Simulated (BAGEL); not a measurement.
# HF/STO-3G run of C2H7N (dimethylamine)

Wanted: the energy of C2H7N (dimethylamine). 

Program for the calculation: BAGEL 1.2.2.

**Measured values to compare with.**

From NIST CCCBDB, for the gas: dipole moment 1.03 D.

How close the calculation comes is told at the end.

## Step 1: Starting point

C2H7N: 10 atoms, total charge 0, spin state singlet. As SMILES, `CNC`. The shape is that of a PBE0-D4/def2-TZVP optimisation.

Bond lengths: C1–N2 1.445 Å, N2–C3 1.445 Å, C1–H4 1.092 Å, C1–H5 1.094 Å, C1–H6 1.104 Å, N2–H7 1.011 Å, C3–H8 1.094 Å, C3–H9 1.092 Å, C3–H10 1.104 Å. Some angles: C1–N2–C3 112.8°, C1–N2–H7 109.8°, C3–N2–H7 109.8°, N2–C1–H4 110.0°, N2–C1–H5 109.4°, N2–C1–H6 114.0°, N2–C3–H8 109.4°, N2–C3–H9 110.0°, N2–C3–H10 114.0°, H4–C1–H5 107.5°.

## Step 2: The energy at HF/STO-3G

Contents of hf.json:

```json
{ "bagel" : [

{
  "title" : "molecule",
  "basis" : "sto-3g",
  "df_basis" : "qzvpp-jkfit",
  "geometry" : [
    { "atom" : "C", "xyz" : [    -1.61892837,     0.76968545,    -1.41502692 ] },
    { "atom" : "N", "xyz" : [    -0.86908504,    -0.32956824,     0.96848464 ] },
    { "atom" : "C", "xyz" : [     1.78730297,    -0.95223299,     1.05541204 ] },
    { "atom" : "H", "xyz" : [    -3.61051073,     1.30485589,    -1.34926445 ] },
    { "atom" : "H", "xyz" : [    -1.39972014,    -0.63268031,    -2.91868200 ] },
    { "atom" : "H", "xyz" : [    -0.50720249,     2.44738430,    -1.96323647 ] },
    { "atom" : "H", "xyz" : [    -1.30221027,     0.86341587,     2.39730656 ] },
    { "atom" : "H", "xyz" : [     2.18886977,    -2.44681739,    -0.31577324 ] },
    { "atom" : "H", "xyz" : [     2.28165532,    -1.67373043,     2.92435118 ] },
    { "atom" : "H", "xyz" : [     3.04945105,     0.64949887,     0.61642866 ] }
  ]
},

{ "title" : "hf", "df" : false },

{ "title" : "print", "file" : "orbitals.molden", "orbitals" : true }

]}
```

The run is started by

```sh
BAGEL_NUM_THREADS=1 BAGEL hf.json > hf.out
```

Standard output:

```text
* using 1 threads per process

  ===============================================================
  ===============================================================

  *** Geometry ***

  { "atom" : "C", "xyz" : [     -1.618928,      0.769685,     -1.415027 ] },
  { "atom" : "N", "xyz" : [     -0.869085,     -0.329568,      0.968485 ] },
  { "atom" : "C", "xyz" : [      1.787303,     -0.952233,      1.055412 ] },
  { "atom" : "H", "xyz" : [     -3.610511,      1.304856,     -1.349264 ] },
  { "atom" : "H", "xyz" : [     -1.399720,     -0.632680,     -2.918682 ] },
  { "atom" : "H", "xyz" : [     -0.507202,      2.447384,     -1.963236 ] },
  { "atom" : "H", "xyz" : [     -1.302210,      0.863416,      2.397307 ] },
  { "atom" : "H", "xyz" : [      2.188870,     -2.446817,     -0.315773 ] },
  { "atom" : "H", "xyz" : [      2.281655,     -1.673730,      2.924351 ] },
  { "atom" : "H", "xyz" : [      3.049451,      0.649499,      0.616429 ] },

  Number of auxiliary basis functions:      353

  Since a DF basis is specified, we compute 2- and 3-index integrals:
    o Being stored without compression. Storage requirement is 0.001 GB

  Number of basis functions:       22
  Number of electrons      :       26

    * METHOD: MOLECULE                             0.06

  *** RHF ***

  === Nuclear Repulsion ===
    84.5200592266

      * DIIS with orbital gradients will be used.

  === RHF iteration (sto-3g) ===
      0       -132.37224856          0.02762690           0.03
      1       -132.57889241          0.00824764           0.03
      2       -132.60715767          0.00190982           0.03
      3       -132.60891329          0.00055180           0.03
      4       -132.60906047          0.00006799           0.03
      5       -132.60906216          0.00001197           0.02
      6       -132.60906220          0.00000317           0.02
      7       -132.60906220          0.00000087           0.02
      8       -132.60906220          0.00000018           0.02
      9       -132.60906220          0.00000004           0.02
     10       -132.60906220          0.00000001           0.02
     11       -132.60906220          0.00000000           0.02
    * SCF iteration converged.

    * Permanent dipole moment:
           (   -0.220355,    -0.413782,     0.015413) a.u.

    * METHOD: HF                                   0.33

    * METHOD: PRINT                                0.00

  ===============================================================
```

It took 0.68 s on 1 thread of Intel Xeon 6975P-C (Granite Rapids), shared host; peak memory 0.24 GiB.

## Step 3: What came out

Level: HF/STO-3G.

| quantity | value |
| --- | --- |
| total energy | -132.60906 Eh |
| dipole moment | 1.19 D |
| HOMO energy | -8.15 eV |
| LUMO energy | 16.88 eV |
| HOMO–LUMO gap | 25.03 eV |

What this shows: The measured dipole moment is 1.03 D (NIST CCCBDB); the computed value is 0.16 D (16 %) too high.
